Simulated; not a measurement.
### Question
AgF (rock salt, space group No. 225) is relaxed with the unnamed program at the r²SCAN level (PAW). What lattice parameters of the conventional cell result?

### Answer
a = 4.921 Å.

### Question
Is it a metal or does it have a gap at this level?

### Answer
No gap at this level.

Measured, for comparison: gap (eV) 2.80 [0 K or low temperature; 5 K; as given in arXiv:1206.3780] against 0.00 (no spin–orbit coupling). The calculation is for a static lattice.

Space group Fm-3m (rock salt). The workflow started from a Materials Project entry (that database holds measured and hypothetical structures alike); the Crystallography Open Database files this formula in space group No. 225, but the cells were not matched. Whether it is the stable phase at ambient conditions was not checked. Symmetry was held in the r²SCAN relaxation; its stability against distortions is not shown here. The run is not spin-polarised. Scalar-relativistic: spin–orbit coupling is off unless named, which matters more the heavier the elements.

Potentials: the later of the program's two PAW sets.
